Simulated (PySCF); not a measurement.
# methyl isopropyl ketone (C₅H₁₀O): NMR shifts at several levels of theory, part 2 of 2

PySCF 2.14.0. Atoms count from 0. Earlier steps stand in the parts before.

## Step 6: NMR shieldings: CAM-B3LYP/pcSseg-1

The job: settings as JSON, then the geometry in Å.

```
{"job": {"kind": "nmr", "xc": "CAM-B3LYP", "basis": "pcSseg-1", "pop": false}, "charge": 0, "multiplicity": 1}
C      2.139777     0.149985    -0.206231
C      0.882250    -0.507451     0.306070
O      0.915864    -1.362443     1.158347
C     -0.436045    -0.034623    -0.296757
C     -1.494146    -1.122566    -0.219370
C     -0.876934     1.236302     0.437919
H      2.370298    -0.261885    -1.202991
H      2.014339     1.235742    -0.329731
H      2.978360    -0.064478     0.467992
H     -0.245348     0.231810    -1.351991
H     -1.636544    -1.437889     0.824290
H     -2.455659    -0.763749    -0.615932
H     -1.197008    -2.013385    -0.792736
H     -1.810149     1.626392     0.004494
H     -0.122295     2.035662     0.381406
H     -1.061100     1.018626     1.501652
```

Level: GIAO CAM-B3LYP/pcSseg-1 NMR shielding, non-relativistic, gas phase.

Log:

```text
coarse grid: 12720 points
cycle   1  E = -271.4063463965  dE =  7.049e-01  |g| = 8.385e-01  |ddm| = 3.288e+00
cycle   2  E = -271.1819269711  dE =  2.244e-01  |g| = 1.426e+00  |ddm| = 2.022e+00
cycle   3  E = -271.5472771881  dE = -3.654e-01  |g| = 9.339e-02  |ddm| = 1.414e+00
cycle   4  E = -271.5491006559  dE = -1.823e-03  |g| = 4.516e-02  |ddm| = 9.656e-02
cycle   5  E = -271.5495811477  dE = -4.805e-04  |g| = 6.893e-03  |ddm| = 4.316e-02
cycle   6  E = -271.5495926267  dE = -1.148e-05  |g| = 2.753e-03  |ddm| = 9.863e-03
cycle   7  E = -271.5495945334  dE = -1.907e-06  |g| = 8.664e-04  |ddm| = 4.879e-03
final grid: 120968 points
cycle   8  E = -271.6108141320  dE = -2.505e-05  |g| = 4.574e-03  |ddm| = 1.381e-02
cycle   9  E = -271.6108120000  dE =  2.132e-06  |g| = 5.871e-03  |ddm| = 6.783e-03
cycle  10  E = -271.6108186648  dE = -6.665e-06  |g| = 1.036e-03  |ddm| = 4.371e-03
cycle  11  E = -271.6108188546  dE = -1.898e-07  |g| = 1.061e-04  |ddm| = 7.660e-04
cycle  12  E = -271.6108188574  dE = -2.786e-09  |g| = 2.934e-05  |ddm| = 1.443e-04
cycle  13  E = -271.6108188576  dE = -2.073e-10  |g| = 6.957e-06  |ddm| = 3.641e-05
converged SCF energy = -271.6108188576

GIAO shielding tensors (ppm)
atom      isotropic    diamagn.    paramagn.     s11        s22        s33       span
  0 C      152.551     251.018     -98.467    128.400    141.597    187.655     59.255
  1 C      -37.074     250.235    -287.309   -126.857    -81.673     97.308    224.165
  2 O     -336.694     402.324    -739.018   -937.916   -435.660    363.494   1301.410
  3 C      139.971     250.057    -110.086    123.881    132.659    163.372     39.491
  4 C      164.461     245.098     -80.637    152.758    158.803    181.820     29.063
  5 C      160.710     246.699     -85.990    146.318    152.375    183.435     37.117
  6 H       29.391      29.324       0.067     26.428     28.196     33.550      7.122
  7 H       28.867      30.771      -1.905     25.267     30.098     31.235      5.968
  8 H       29.495      28.633       0.863     26.084     27.609     34.793      8.709
  9 H       29.162      33.780      -4.618     25.382     29.019     33.085      7.702
 10 H       29.795      30.314      -0.519     26.317     27.991     35.077      8.760
 11 H       30.715      29.648       1.067     26.560     28.902     36.683     10.123
 12 H       30.459      29.788       0.671     26.276     27.870     37.232     10.956
 13 H       30.216      30.058       0.158     26.464     28.013     36.171      9.707
 14 H       30.066      30.791      -0.725     25.624     28.959     35.615      9.990
 15 H       30.543      30.625      -0.082     27.019     28.827     35.782      8.763
```

Wall time 19 s (1 thread of Intel Xeon Platinum 8488C, shared host); peak memory 0.8 GiB.

This run: δ C1 219.5, C3 42.5, C0 29.9, C4 19.9, H9 2.17, H6 2.08 ppm (means over like atoms).

## Step 7: Shielding tensors: wB97X-D/pcSseg-1

The job, as its differences from that of step 6:

```diff
@@ -1,2 +1,2 @@
-{"job": {"kind": "nmr", "xc": "CAM-B3LYP", "basis": "pcSseg-1", "pop": false}, "charge": 0, "multiplicity": 1}
+{"job": {"kind": "nmr", "xc": "wB97X-D", "basis": "pcSseg-1", "pop": false}, "charge": 0, "multiplicity": 1}
 C      2.139777     0.149985    -0.206231
```

Method: GIAO wB97X-D/pcSseg-1 NMR shielding, non-relativistic, gas phase.

Log:

```text
coarse grid: 12720 points
cycle   1  E = -271.4707154521  dE =  7.529e-01  |g| = 8.348e-01  |ddm| = 3.278e+00
cycle   2  E = -271.3030014730  dE =  1.677e-01  |g| = 1.319e+00  |ddm| = 1.836e+00
cycle   3  E = -271.6123068358  dE = -3.093e-01  |g| = 6.536e-02  |ddm| = 1.206e+00
cycle   4  E = -271.6132660035  dE = -9.592e-04  |g| = 3.502e-02  |ddm| = 7.264e-02
cycle   5  E = -271.6135645343  dE = -2.985e-04  |g| = 6.601e-03  |ddm| = 3.647e-02
cycle   6  E = -271.6135777533  dE = -1.322e-05  |g| = 2.301e-03  |ddm| = 1.210e-02
cycle   7  E = -271.6135794788  dE = -1.726e-06  |g| = 8.149e-04  |ddm| = 5.374e-03
final grid: 120968 points
cycle   8  E = -271.6624260878  dE = -1.989e-04  |g| = 3.838e-03  |ddm| = 4.003e-02
cycle   9  E = -271.6624295892  dE = -3.501e-06  |g| = 2.380e-03  |ddm| = 7.794e-03
cycle  10  E = -271.6624308194  dE = -1.230e-06  |g| = 6.715e-04  |ddm| = 2.186e-03
cycle  11  E = -271.6624308988  dE = -7.936e-08  |g| = 5.386e-04  |ddm| = 8.901e-04
cycle  12  E = -271.6624309483  dE = -4.951e-08  |g| = 4.047e-05  |ddm| = 4.964e-04
cycle  13  E = -271.6624309493  dE = -9.782e-10  |g| = 1.928e-05  |ddm| = 1.399e-04
converged SCF energy = -271.6624309493

GIAO shielding tensors (ppm)
atom      isotropic    diamagn.    paramagn.     s11        s22        s33       span
  0 C      154.262     251.765     -97.503    131.203    143.250    188.334     57.131
  1 C      -32.037     250.722    -282.759   -119.725    -75.708     99.322    219.048
  2 O     -329.960     401.956    -731.916   -925.001   -429.021    364.143   1289.143
  3 C      142.600     250.906    -108.306    126.505    135.103    166.192     39.687
  4 C      166.431     246.113     -79.681    155.188    160.990    183.117     27.929
  5 C      162.755     247.774     -85.020    148.925    154.904    184.435     35.511
  6 H       29.441      29.387       0.054     26.447     28.218     33.657      7.210
  7 H       28.916      30.792      -1.876     25.314     30.120     31.314      5.999
  8 H       29.512      28.739       0.773     26.057     27.609     34.871      8.814
  9 H       29.237      33.958      -4.722     25.450     29.072     33.187      7.737
 10 H       29.854      30.430      -0.577     26.350     28.002     35.209      8.860
 11 H       30.775      29.790       0.984     26.564     28.923     36.837     10.273
 12 H       30.518      29.894       0.624     26.296     27.890     37.369     11.073
 13 H       30.283      30.221       0.062     26.484     28.041     36.322      9.838
 14 H       30.134      30.891      -0.757     25.663     28.973     35.765     10.102
 15 H       30.593      30.743      -0.150     26.992     28.859     35.928      8.936
```

It took 17 s on 1 thread of Intel Xeon Platinum 8488C, shared host; peak memory 0.8 GiB.

In short: δ C1 216.6, C3 41.9, C0 30.3, C4 19.9, H9 2.14, H6 2.09 ppm (means over like atoms).

## Step 8: NMR shieldings: LC-wPBE/pcSseg-1

The job, as its differences from that of step 7:

```diff
@@ -1,2 +1,2 @@
-{"job": {"kind": "nmr", "xc": "wB97X-D", "basis": "pcSseg-1", "pop": false}, "charge": 0, "multiplicity": 1}
+{"job": {"kind": "nmr", "xc": "LC-wPBE", "basis": "pcSseg-1", "pop": false}, "charge": 0, "multiplicity": 1}
 C      2.139777     0.149985    -0.206231
```

With the program's defaults for keys left out, this is: GIAO LC-wPBE/pcSseg-1 NMR shielding, non-relativistic, gas phase.

Log:

```text
coarse grid: 12720 points
cycle   1  E = -271.3797761785  dE =  8.686e-01  |g| = 8.526e-01  |ddm| = 3.258e+00
cycle   2  E = -271.2647926144  dE =  1.150e-01  |g| = 1.244e+00  |ddm| = 1.632e+00
cycle   3  E = -271.5297824536  dE = -2.650e-01  |g| = 4.826e-02  |ddm| = 1.033e+00
cycle   4  E = -271.5305501932  dE = -7.677e-04  |g| = 2.565e-02  |ddm| = 7.415e-02
cycle   5  E = -271.5307335755  dE = -1.834e-04  |g| = 6.717e-03  |ddm| = 3.507e-02
cycle   6  E = -271.5307517292  dE = -1.815e-05  |g| = 1.965e-03  |ddm| = 1.388e-02
cycle   7  E = -271.5307537200  dE = -1.991e-06  |g| = 7.150e-04  |ddm| = 6.474e-03
final grid: 120968 points
cycle   8  E = -271.5873039389  dE = -4.552e-05  |g| = 5.263e-03  |ddm| = 2.360e-02
cycle   9  E = -271.5873043345  dE = -3.957e-07  |g| = 5.650e-03  |ddm| = 7.228e-03
cycle  10  E = -271.5873100891  dE = -5.755e-06  |g| = 9.152e-04  |ddm| = 3.861e-03
cycle  11  E = -271.5873102364  dE = -1.473e-07  |g| = 1.974e-04  |ddm| = 6.556e-04
cycle  12  E = -271.5873102468  dE = -1.040e-08  |g| = 3.039e-05  |ddm| = 2.746e-04
cycle  13  E = -271.5873102471  dE = -3.273e-10  |g| = 1.256e-05  |ddm| = 6.148e-05
converged SCF energy = -271.5873102471

GIAO shielding tensors (ppm)
atom      isotropic    diamagn.    paramagn.     s11        s22        s33       span
  0 C      158.048     251.389     -93.341    135.299    146.400    192.447     57.148
  1 C      -31.572     251.011    -282.583   -121.173    -78.086    104.543    225.716
  2 O     -332.904     401.739    -734.643   -945.172   -424.065    370.525   1315.696
  3 C      148.162     250.346    -102.185    131.624    140.434    172.428     40.804
  4 C      171.313     245.963     -74.650    160.278    166.419    187.242     26.964
  5 C      168.116     247.638     -79.522    155.325    160.547    188.475     33.150
  6 H       29.406      29.289       0.117     26.296     28.109     33.815      7.519
  7 H       28.883      30.607      -1.724     25.197     30.090     31.362      6.165
  8 H       29.437      28.665       0.772     25.766     27.480     35.064      9.298
  9 H       29.205      33.854      -4.649     25.276     28.959     33.381      8.105
 10 H       29.814      30.271      -0.457     26.143     27.830     35.469      9.326
 11 H       30.723      29.752       0.971     26.300     28.797     37.074     10.774
 12 H       30.500      29.813       0.688     26.116     27.793     37.591     11.474
 13 H       30.274      30.203       0.072     26.272     27.958     36.593     10.322
 14 H       30.117      30.771      -0.654     25.457     28.897     35.996     10.539
 15 H       30.563      30.613      -0.050     26.738     28.771     36.181      9.443
```

Run time: 25 s. Hardware: 1 thread of Intel Xeon Platinum 8488C, shared host; peak memory 0.68 GiB.

This run: δ C1 220.1, C3 40.4, C0 30.5, C4 18.8, H9 2.12, H6 2.08 ppm (means over like atoms).

## Step 9: Run by run: NMR shifts

Shifts (ppm) of some atoms, chosen among heavy atoms and hydrogens apart, means over like atoms, with basis size and wall time:

| run | C1 | C3 | C0 | C4 | H9 | H10 | O2 | functions | time |
| --- | --- | --- | --- | --- | --- | --- | --- | --- | --- |
| WP04/pcSseg-1 | 217.2 | 44.9 | 30.2 | 21.1 | 2.16 | 1.05 | 633.8 | 152 | 14 s |
| B97-2/pcSseg-1 | 211.0 | 41.7 | 29.1 | 20.1 | 2.21 | 1.03 | 645.7 | 152 | 14 s |
| BHandHLYP/pcSseg-1 | 217.3 | 41.0 | 29.1 | 19.7 | 2.06 | 1.04 | 669.3 | 152 | 14 s |
| CAM-B3LYP/pcSseg-1 | 219.5 | 42.5 | 29.9 | 19.9 | 2.17 | 1.03 | 675.2 | 152 | 19 s |
| wB97X-D/pcSseg-1 | 216.6 | 41.9 | 30.3 | 19.9 | 2.14 | 1.02 | 663.1 | 152 | 17 s |
| LC-wPBE/pcSseg-1 | 220.1 | 40.4 | 30.5 | 18.8 | 2.12 | 0.99 | 671.6 | 152 | 25 s |
| measured | – | 41.6 | – | 18.2 | 2.58 | 1.11 | – | – | – |

Measured: solution, not stated per compound (mostly CDCl3 or CCl4); Pretsch, Buehlmann, Badertscher, Structure Determination of Organic Compounds, 4th ed. (2009).

## Step 10: What came out

The summary covers parts 1 to 2.

| quantity | value |
| --- | --- |
| point group | C1 |
| rotational constants (main isotopes) | 4.77, 2.87, 2.24 GHz |
| 13C shifts against TMS (WP04/pcSseg-1, means over atoms taken as alike) | 217.2, 44.9, 30.2, 21.1 ppm |
| 1H shifts against TMS (WP04/pcSseg-1, means over atoms taken as alike) | 2.16, 2.06, 1.05 ppm |
| 17O shifts against H2O (WP04/pcSseg-1) | 633.8 ppm |
| measured, and computed on the same scale | C3 δ 41.6, 44.9; C4 δ 18.2, 21.1; H9 δ 2.58, 2.16; H10 δ 1.11, 1.05 ppm |
| range of the shift of O2 | 633.8 to 675.2 ppm |

What this shows: Single values in the summary come from the first run of each kind that ended normally (WP04/pcSseg-1), which need not be the best level. The start was shaken at random, so part of the energy gained undoes that. The most deshielded carbon is C1 (ketone carbonyl carbon), at 217.2 ppm: low-lying n→π* states of the double bond to the heteroatom give a large paramagnetic term (-298 ppm). The most deshielded hydrogen is H9 (hydrogen on an sp3 CH α to a carbonyl), at 2.16 ppm: α to C=O. Against the measured 13C shifts the unscaled results are off by 3.1 ppm on average (signed mean +3.1, 2 signals). Vibration, temperature and solvent are missing from the calculation, and it holds one conformer, so part of the miss against the measured shifts is not the functional's. Across the 6 runs the shift of O2 moves most, between 633.8 (WP04/pcSseg-1) and 675.2 ppm (CAM-B3LYP/pcSseg-1). Part of that comes from the computed reference. For the 2 measured 1H shifts, B97-2/pcSseg-1 misses least (0.22 ppm, 14 s) and BHandHLYP/pcSseg-1 most (0.29 ppm, 14 s). One molecule ranks no method: errors cancel, and vibration and temperature are missing from all runs.
